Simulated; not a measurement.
# C3H5N: single points with varied inputs, part 2 of 2

Gaussian basis; the settings change from run to run. The steps go on from the part before.

## Step 7: PBE-QIDH/cc-pVDZ

The input, in.yaml:

```yaml
crystal:
  periodic: [false, false, false]
  atoms:
    - {symbol: C, position_ang: [1.232029, 0.046060, -2.265994]}
    - {symbol: N, position_ang: [0.859201, 0.253880, -1.182476]}
    - {symbol: C, position_ang: [0.382280, 0.480235, 0.131983]}
    - {symbol: C, position_ang: [-0.724607, -0.489324, 0.504269]}
    - {symbol: H, position_ang: [1.227714, 0.386350, 0.818468]}
    - {symbol: H, position_ang: [0.029221, 1.513127, 0.189571]}
    - {symbol: H, position_ang: [-0.368195, -1.519072, 0.457722]}
    - {symbol: H, position_ang: [-1.572425, -0.386908, -0.174178]}
    - {symbol: H, position_ang: [-1.065208, -0.284349, 1.520615]}
basis:
  gaussian: {orbitals: cc-pVDZ}
hamiltonian: {xc: {name: PBE-QIDH}}
```

Run with:

```console
$ dft run in.yaml --threads 4 --pin off --events-out ev --progress --plain --max-ram 10444MiB
```

Standard output (excerpt; [...] marks lines left out):

```text
Functional definition: PBE-QIDH
  name "PBE-QIDH"
  cite "Brémond, Sancho-García, Pérez-Jiménez & Adamo, J. Chem. Phys. 141, 031101 (2014) doi:10.1063/1.4890314"
  cite "Perdew, Burke & Ernzerhof, Phys. Rev. Lett. 77, 3865 (1996) doi:10.1103/PhysRevLett.77.3865"
[...]
748 factors; integrals over basis functions are off by at most 1.1e-3 eV
[...]
mean field -4668.20923100 eV, -171.5535250134 hartree, gradient 3.0e-6 eV, S^2 0.000000; 0 other end points of the search recorded, 0 dependent functions left out
4 core orbitals not correlated: weight in the atoms' cores, before any rotation towards them, 1.000 or more for the frozen orbitals, at most 0.000 for the correlated occupied ones
reference -4668.20924107 eV, -171.5535253834 hartree; 11, 11 occupied and 66, 66 virtual orbitals, 748 factors
second order -17.17049073 eV of doubles, -0.00000000 eV of singles
Total energy: -4673.93273798 eV, -171.7638600153 hartree
```

Wall time 0.8 s (4 threads of Arm Neoverse V1, shared host).

## Step 8: PBEsol/def2-TZVP

Options: atoms shaken by 0.15 Å, high accuracy, the search for lower states set to full.

The input, in.yaml:

```yaml
crystal:
  periodic: [false, false, false]
  atoms:
    - {symbol: C, position_ang: [1.290396, 0.117548, -2.383081]}
    - {symbol: N, position_ang: [0.884111, 0.323180, -1.031969]}
    - {symbol: C, position_ang: [0.406947, 0.487500, 0.189362]}
    - {symbol: C, position_ang: [-0.905754, -0.274779, 0.614692]}
    - {symbol: H, position_ang: [1.056447, 0.274632, 1.199281]}
    - {symbol: H, position_ang: [-0.070066, 1.767909, 0.246918]}
    - {symbol: H, position_ang: [-0.228485, -1.342857, 0.302319]}
    - {symbol: H, position_ang: [-1.597286, -0.376665, -0.234174]}
    - {symbol: H, position_ang: [-1.313994, -0.042907, 1.671773]}
basis:
  gaussian: {orbitals: def2-TZVP}
hamiltonian: {xc: {name: PBEsol}}
accuracy: high
scf: {lower_state_search: full}
output: {forces: true}
```

Same command.

Standard output (excerpt; [...] marks lines left out):

```text
Functional definition: PBEsol
  name "PBEsol"
  cite "Perdew et al., Phys. Rev. Lett. 100, 136406 (2008) doi:10.1103/PhysRevLett.100.136406"
  cite "Perdew, Burke & Ernzerhof, Phys. Rev. Lett. 77, 3865 (1996) doi:10.1103/PhysRevLett.77.3865"
  parent pbesol
[...]
2815 factors; integrals over basis functions are off by at most 3.8e-9 eV
[...]
mean field -4652.93429838 eV, -170.9921815932 hartree, gradient 2.5e-8 eV, S^2 0.000000; 0 other end points of the search recorded, 0 dependent functions left out
[...]
reference -4652.93430199 eV, -170.9921817258 hartree; 15, 15 occupied and 139, 139 virtual orbitals, 2815 factors
Total energy: -4652.93430199 eV, -170.9921817258 hartree
Atom 0 at     1.290396     0.117548    -2.383081 Å, force    -3.134875     1.545286    10.500117 eV/Å
Atom 1 at     0.884111     0.323180    -1.031969 Å, force     4.024596    -2.320809   -11.898793 eV/Å
Atom 2 at     0.406947     0.487500     0.189362 Å, force    -3.123835     4.544003     5.088471 eV/Å
Atom 3 at    -0.905754    -0.274779     0.614692 Å, force     3.105993    -3.288332    -1.939646 eV/Å
Atom 4 at     1.056447     0.274632     1.199281 Å, force    -0.445143     0.851684    -2.547670 eV/Å
Atom 5 at    -0.070066     1.767909     0.246918 Å, force     1.846607    -2.831428     0.044199 eV/Å
Atom 6 at    -0.228485    -1.342857     0.302319 Å, force    -2.557661     1.482052     2.044369 eV/Å
Atom 7 at    -1.597286    -0.376665    -0.234174 Å, force    -0.543068     0.721462     0.343916 eV/Å
Atom 8 at    -1.313994    -0.042907     1.671773 Å, force     0.827387    -0.703918    -1.634963 eV/Å
Dipole moment:    -0.261410     0.044087     0.546217 e Å
```

It took 5.5 s on 4 threads of Arm Neoverse V1, shared host; peak memory 0.56 GiB.

Largest force 12.774 eV/Å, dipole 2.92 D.

## Step 9: wB97X/def2-TZVPP

Options: atoms shaken by 0.15 Å, the search for lower states set to off.

The input, in.yaml:

```yaml
crystal:
  periodic: [false, false, false]
  atoms:
    - {symbol: C, position_ang: [1.170048, -0.349116, -2.235450]}
    - {symbol: N, position_ang: [0.944995, 0.183016, -1.293903]}
    - {symbol: C, position_ang: [0.559376, 0.639907, 0.208267]}
    - {symbol: C, position_ang: [-0.736696, -0.626308, 0.569238]}
    - {symbol: H, position_ang: [1.153878, 0.593321, 0.745888]}
    - {symbol: H, position_ang: [-0.289096, 1.396975, 0.293088]}
    - {symbol: H, position_ang: [-0.386465, -1.797185, 0.739204]}
    - {symbol: H, position_ang: [-1.569510, -0.483627, -0.200539]}
    - {symbol: H, position_ang: [-1.208696, -0.197831, 1.669762]}
basis:
  gaussian: {orbitals: def2-TZVPP}
hamiltonian: {xc: {name: wB97X}}
scf: {lower_state_search: off}
output: {forces: true}
```

Same command.

Standard output (excerpt; [...] marks lines left out):

```text
Functional definition: wB97X
  name "wB97X"
  cite "Chai & Head-Gordon, J. Chem. Phys. 128, 084106 (2008) doi:10.1063/1.2834918"
  cite "Becke, J. Chem. Phys. 107, 8554 (1997) doi:10.1063/1.475007"
[...]
  # The coefficients of nought are those of the uniform gas.
[...]
      + exact_x_lr(omega)
[...]
      + integral(e_c_pw_opposite_spin*poly(b97_u_opposite, 1, cos1, cos2, cos3, cos4))
[...]
990 factors; their error is unknown
252 factors; integrals over basis functions are off by at most 1.3e-5 eV
[...]
mean field -4676.19804184 eV, -171.8471083969 hartree, gradient 7.0e-6 eV, S^2 0.000000; 0 other end points of the search recorded, 0 dependent functions left out
[...]
reference -4676.19801021 eV, -171.8471072343 hartree; 15, 15 occupied and 179, 179 virtual orbitals, 990 factors
Total energy: -4676.19801021 eV, -171.8471072343 hartree
Atom 0 at     1.170048    -0.349116    -2.235450 Å, force     1.690139    -3.781641    -7.056830 eV/Å
Atom 1 at     0.944995     0.183016    -1.293903 Å, force    -2.302648     5.605298    11.177068 eV/Å
Atom 2 at     0.559376     0.639907     0.208267 Å, force   -22.708039    -3.020795   -18.544327 eV/Å
Atom 3 at    -0.736696    -0.626308     0.569238 Å, force     0.780604     0.848890     2.769316 eV/Å
Atom 4 at     1.153878     0.593321     0.745888 Å, force    18.061166    -1.079847    15.413273 eV/Å
Atom 5 at    -0.289096     1.396975     0.293088 Å, force     2.390879    -0.133336    -0.826010 eV/Å
Atom 6 at    -0.386465    -1.797185     0.739204 Å, force    -0.772621     3.416007    -0.752653 eV/Å
Atom 7 at    -1.569510    -0.483627    -0.200539 Å, force     1.494978    -0.412716     0.952754 eV/Å
Atom 8 at    -1.208696    -0.197831     1.669762 Å, force     1.365542    -1.441861    -3.132591 eV/Å
Dipole moment:    -0.324790     0.261818     0.854639 e Å
Checks for a lower state left out: stability, starts, cluster_reference, orbital_swaps, neighbouring_geometries, increment
```

Wall time 3 s (4 threads of Arm Neoverse V1, shared host).

Largest force 29.473 eV/Å, dipole 4.57 D.

## Step 10: SPW92/aug-pcseg-2

Set apart from the defaults: high accuracy.

The input, in.yaml:

```yaml
crystal:
  periodic: [false, false, false]
  atoms:
    - {symbol: C, position_ang: [1.232029, 0.046060, -2.265994]}
    - {symbol: N, position_ang: [0.859201, 0.253880, -1.182476]}
    - {symbol: C, position_ang: [0.382280, 0.480235, 0.131983]}
    - {symbol: C, position_ang: [-0.724607, -0.489324, 0.504269]}
    - {symbol: H, position_ang: [1.227714, 0.386350, 0.818468]}
    - {symbol: H, position_ang: [0.029221, 1.513127, 0.189571]}
    - {symbol: H, position_ang: [-0.368195, -1.519072, 0.457722]}
    - {symbol: H, position_ang: [-1.572425, -0.386908, -0.174178]}
    - {symbol: H, position_ang: [-1.065208, -0.284349, 1.520615]}
basis:
  gaussian: {orbitals: aug-pcseg-2}
hamiltonian: {xc: {name: SPW92}}
accuracy: high
output: {forces: true}
```

The command is unchanged.

Standard output (excerpt; [...] marks lines left out):

```text
Functional definition: SPW92
  name "SPW92"
  cite "Dirac, Proc. Camb. Phil. Soc. 26, 376 (1930) doi:10.1017/S0305004100016108"
  cite "Slater, Phys. Rev. 81, 385 (1951) doi:10.1103/PhysRev.81.385"
  cite "Perdew & Wang, Phys. Rev. B 45, 13244 (1992) doi:10.1103/PhysRevB.45.13244"
[...]
4409 factors; integrals over basis functions are off by at most 3.5e-9 eV
[...]
mean field -4640.55937101 eV, -170.5374114005 hartree, gradient 1.2e-8 eV, S^2 0.000000; 0 other end points of the search recorded, 0 dependent functions left out
[...]
reference -4640.55937744 eV, -170.5374116367 hartree; 15, 15 occupied and 284, 284 virtual orbitals, 4409 factors
Total energy: -4640.55937744 eV, -170.5374116367 hartree
Atom 0 at     1.232029     0.046060    -2.265994 Å, force     0.183577    -0.102780    -0.533696 eV/Å
Atom 1 at     0.859201     0.253880    -1.182476 Å, force    -0.341454     0.156007     0.929404 eV/Å
Atom 2 at     0.382280     0.480235     0.131983 Å, force    -0.180292    -0.500794    -0.553104 eV/Å
Atom 3 at    -0.724607    -0.489324     0.504269 Å, force     0.407156     0.358284    -0.133913 eV/Å
Atom 4 at     1.227714     0.386350     0.818468 Å, force     0.248108    -0.017883     0.204868 eV/Å
Atom 5 at     0.029221     1.513127     0.189571 Å, force    -0.096850     0.306451     0.023852 eV/Å
Atom 6 at    -0.368195    -1.519072     0.457722 Å, force     0.098665    -0.275467    -0.016153 eV/Å
Atom 7 at    -1.572425    -0.386908    -0.174178 Å, force    -0.224781     0.028605    -0.185888 eV/Å
Atom 8 at    -1.065208    -0.284349     1.520615 Å, force    -0.094129     0.047578     0.264629 eV/Å
Dipole moment:    -0.324362     0.106338     0.808855 e Å
```

Wall time 22 s (4 threads of Arm Neoverse V1, shared host); peak memory 2.5 GiB.

Largest force 1.002 eV/Å, dipole 4.22 D.

## Step 11: All runs side by side

```csv
level,charge,multiplicity,geometry,functions,energy (eV),time
r2SCAN0/ANO-RCC-VTZP,0,1,relaxed,190,-4681.726,3.8 s
CAM-B3LYP/def2-TZVP,0,1,shaken,154,-4679.729,1.6 s
B3LYP5/aug-cc-pVDZ,0,1,relaxed,137,-4678.836,1.2 s
PBE-QIDH/def2-TZVPP,0,1,shaken,194,-4673.573,6.5 s
B97M-V/6-31++G**,-1,2,shaken,106,-4679.444,9.5 s
PBE-QIDH/cc-pVDZ,0,1,relaxed,81,-4673.933,0.8 s
PBEsol/def2-TZVP,0,1,shaken,154,-4652.934,5.5 s
wB97X/def2-TZVPP,0,1,shaken,194,-4676.198,3 s
SPW92/aug-pcseg-2,0,1,relaxed,299,-4640.559,22 s
```

## Step 12: Results

What follows sums up all 2 parts.

```
                                         quantity                    value
                                             runs                        9
                                         quickest  PBE-QIDH/cc-pVDZ, 0.8 s
                                          slowest  SPW92/aug-pcseg-2, 22 s
spread of total energies, same state and geometry                  41.2 eV
```

Run time spans a factor of 27, from PBE-QIDH/cc-pVDZ to SPW92/aug-pcseg-2. The jobs differ in tasks and options as well as level. The totals spread over 41 eV; they can't be compared across methods or bases. At the PBE0-D4/def2-TZVP geometry and in the same state, runs without warnings or point charges leave forces up to 1.00 eV/Å (SPW92/aug-pcseg-2), against 29.5 eV/Å where the atoms were moved.
